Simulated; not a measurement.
## ZrMo$_{2}$, first-principles data

ZrMo2:
```
CELL_PARAMETERS angstrom
      0.00000     3.80554     3.80554
      3.80554     0.00000     3.80554
      3.80554     3.80554     0.00000
ATOMIC_POSITIONS crystal
  Mo 0.12500 0.12500 0.12500
  Mo 0.62500 0.12500 0.12500
  Mo 0.12500 0.12500 0.62500
  Mo 0.12500 0.62500 0.12500
  Zr 0.50000 0.50000 0.50000
  Zr 0.75000 0.75000 0.75000
```

Space group Fd-3m (No. 227), cubic Laves (MgCu2 type); conventional cell a = 7.6111 Å, b = 7.6111 Å, c = 7.6111 Å, α = 90.00°, β = 90.00°, γ = 90.00°.

Method: DFT-PBE with PAW potentials. Geometry: relaxed at this level of theory. Other levels are named where they apply.

**Cell and energy**

```yaml
volume_per_atom: 18.37 Å³
density: 8.53 g/cm³
Formation energy from the elements (no fitted shifts): -13 kJ/mol of atoms
```

**Electronic structure**

```yaml
electronic_character: metallic (no gap)
Density of states at the Fermi level: 0.55 states/eV per atom (mean over ±0.08 eV)
```

**Mechanics**

```yaml
Bulk modulus (Birch–Murnaghan fit): 189 GPa
Pressure derivative B′: 3.9
```

Measured values beside these (the calculation is for a static lattice, so differences also hold thermal and zero-point effects unless the basis says static lattice):

```tsv
quantity	measured	PBE	basis and source
ΔH_f (eV/atom)	-0.06	-0.14	room temperature; 298 K; as given in Amanda Wang, Ryan Kingsbury, Matthew McDermott et al., Scientific Reports (2021), doi:10.1038/s41598-021-94550-5
```

The workflow started from an entry of the Crystallography Open Database (COD). Whether it is the stable phase at ambient conditions was not checked. Symmetry was held in the PBE relaxation; whether a distortion lowers the energy is not shown. No spin polarisation was allowed. The references are the lowest solids computed at this level, not always the standard phases. Spin–orbit coupling is left out wherever it is not named.

Potentials: the later of the program's two PAW sets.
